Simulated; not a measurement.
Grey tin (α-Sn), treated with PBE-D3(BJ) (plane waves, PAW).

Run with plane-wave cutoff 520 eV, 10×10×10 k mesh, Fermi–Dirac smearing 0.01 eV, scalar-relativistic PAW data made under PBE.

Cell (relaxed at this level):

```xyz
2
Lattice="0.0000 3.2857 3.2857 3.2857 0.0000 3.2857 3.2857 3.2857 0.0000" Properties=species:S:1:pos:R:3 pbc="T T T"
Sn     0.0000     0.0000     0.0000
Sn     1.6428     1.6428     1.6428
```

Q: Give the computed bulk modulus, width of the whole s-p valence band and pressure derivative B′ of the bulk modulus.

A: 
- bulk modulus: 38.7 GPa
- width of the whole s-p valence band: 10.44 eV
- pressure derivative B′ of the bulk modulus: 6.0

The run finds no gap.

Measured, for comparison: bulk modulus 42.8 GPa (0 K value with the zero-point phonon effect removed; as tabulated in Mejia-Rodriguez and Trickey (2018), arXiv:1807.09216). Computed (rounded) less measured: bulk modulus -10 %.

Spin–orbit coupling is not included; it splits the top of the valence band but leaves cubic grey tin without a gap, and can shift volumes and moduli.

Computed values are for the static lattice.

Computing time: around 40 core-seconds (rough).

The program is an electronic-structure code.
